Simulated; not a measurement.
A calculation on rutile GeO₂ returned lattice constant a 4.428 Å, lattice parameter c 2.884 Å, equilibrium volume per atom 9.42 Å³/atom.

For reference: lattice constant a 4.397 Å (measured, temperature not stated, not corrected to a static lattice; as tabulated in Saito and Ono (2011), arXiv:1008.4998); lattice parameter c 2.862 Å (measured, room temperature, no zero-point or thermal correction; as tabulated in Hiroi (2015), arXiv:1503.02262).

Problem. Which level of theory produced these numbers?
A. PBEsol
B. PBE
C. PBE-D3(BJ)
D. LDA

Solution. A, PBEsol

The others give: PBE 4.487 Å, 2.905 Å, 9.75 Å³/atom; LDA 4.379 Å, 2.865 Å, 9.16 Å³/atom; PBE-D3(BJ) 4.453 Å, 2.899 Å, 9.58 Å³/atom.

Unless a cell is named, each level is at its own relaxed cell (LDA 9.16, PBE 9.75, PBE-D3(BJ) 9.58, PBEsol 9.42 Å³/atom).

The program's density-functional and Hartree–Fock values are scalar-relativistic unless marked +SOC, with PAW data made under PBE.
